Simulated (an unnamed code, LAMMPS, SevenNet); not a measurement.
## C axis length of A-type hexagonal La2O3: levels of theory against measurement

Reference value: 6.13 Å (measured, temperature not stated, not corrected to a static lattice; as tabulated in Rustad et al. (2011), arXiv:1107.4261).

| level (code) | value (Å) | difference (%) |
|---|---|---|
| ionic model ilett1993 (shell model, LAMMPS) | 6.056 | -1.21 |
| SevenNet-0 | 6.185 | +0.90 |
| LDA (unnamed code) | 5.951 | -2.92 |
| PBE (unnamed code) | 6.187 | +0.93 |
| PBE-D3(BJ) (unnamed code) | 6.100 | -0.49 |
| PBE-D4 (unnamed code) | 6.103 | -0.44 |
| r²SCAN (unnamed code) | 6.126 | -0.07 |
| r²SCAN+SOC (unnamed code) | 6.126 | -0.07 |
| HSE06 (unnamed code) | 6.138 | +0.13 |

Leaving aside ionic model ilett1993 (such potentials are often fitted to it): The reference's temperature isn't stated, so close values are not ranked against it. Off by more than 1.75 %, or 2.45 % on the side where a correction would as a rule narrow the miss (bounds picked here): LDA (-2.92 %).

The measured value isn't corrected to a static lattice, so vibrations enter the comparison.  Cutoffs and k meshes differ between the levels. The unnamed code's density-functional and Hartree–Fock values are scalar-relativistic unless marked +SOC, with PAW data made under PBE.

Empirical potentials (ionic model ilett1993) are fitted to chosen data: where that held the value shown, agreement is built in, and what lay outside the fit can be far off. Machine-learned potentials (SevenNet-0) are trained on DFT data: a solid inside that data is no test of them.

Differences are worked out from the printed values.

The unnamed code is an electronic-structure program.
